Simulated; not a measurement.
# Data sheet: Rb (DFT)

Rb:
```cif
data_Rb2
_chemical_formula_sum 'Rb2'
_space_group_name_H-M_alt 'Im-3m'
_space_group_IT_number 229
_space_group_name_Hall '-I 4 2 3'
_cell_length_a 5.74742
_cell_length_b 5.74742
_cell_length_c 5.74742
_cell_angle_alpha 90.000
_cell_angle_beta 90.000
_cell_angle_gamma 90.000
loop_
_atom_site_label
_atom_site_type_symbol
_atom_site_symmetry_multiplicity
_atom_site_Wyckoff_symbol
_atom_site_fract_x
_atom_site_fract_y
_atom_site_fract_z
_atom_site_occupancy
Rb1 Rb 2 a 0.00000 0.00000 0.00000 1
```
(The calculation used a cell of 1 atom; values per cell refer to that cell.)

Space group Im-3m (No. 229), bcc (W type); conventional cell a = b = c = 5.747 Å, α = β = γ = 90.00°.

Method: DFT-r²SCAN with PAW potentials. The cell and atoms are relaxed at this level. Other levels are named where they apply.

**Cell and energy**

* **Volume per atom**: 94.93 Å³
* **Density**: 1.50 g/cm³

**Electronic structure**

* **Electronic character**: metallic (no gap)
* **Density of states at the Fermi level**: 0.86 states/eV per atom (mean over ±0.08 eV)

Measured values beside these (the calculation is for a static lattice, so differences also hold thermal and zero-point effects unless the basis says static lattice):

```tsv
quantity	measured	r²SCAN	basis and source
a (Å)	5.576	5.747	static lattice; 0 K; as given in Gábor I. Csonka, John P. Perdew, Adrienn Ruzsinszky et al., Physical Review B (2009), arXiv:0903.4037
```

Symmetry was held in the r²SCAN relaxation. Spin–orbit coupling is left out wherever it is not named.

Potentials: the later of the program's two PAW sets.
